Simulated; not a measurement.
GaSb:
```
GaSb
1.0
    0.00000     3.05599     3.05599
    3.05599     0.00000     3.05599
    3.05599     3.05599     0.00000
Ga Sb
1 1
Direct
  0.00000   0.00000   0.00000
  0.25000   0.25000   0.25000
```

Relaxed with PBEsol.

Problem. List the phonon frequencies at the special points (DFPT on a 4×4×4 q-mesh, Fourier-interpolated; the unnamed program at the PBEsol level (PAW)).

Solution. In cm⁻¹; no LO–TO term at Γ, as the run had none.

```tsv
q	frequencies
Γ	0 0 0 219 219 219
X	51 51 155 203 204 204
U	58 72 141 183 204 211
K	58 72 141 183 204 211
L	42 42 150 196 213 213
W	72 76 137 177 205 208
```

Space group F-43m (zinc blende). The cell was relaxed with PBEsol under the symmetry of its start. The measured gap is 0.84 eV (E0, Γ; static lattice; as given in arXiv:2302.06325), which this level misses. As this level gives no gap, phonon frequencies hold no LO–TO term and depend on the k-mesh and smearing (Fermi–Dirac, 0.1 eV here). Spin–orbit coupling is left out wherever it is not named.

Potentials: the earlier of the program's two PAW sets. The files were generated under PBE; for other functionals the program regenerates the frozen cores, and for LDA and PBEsol the local potential too.
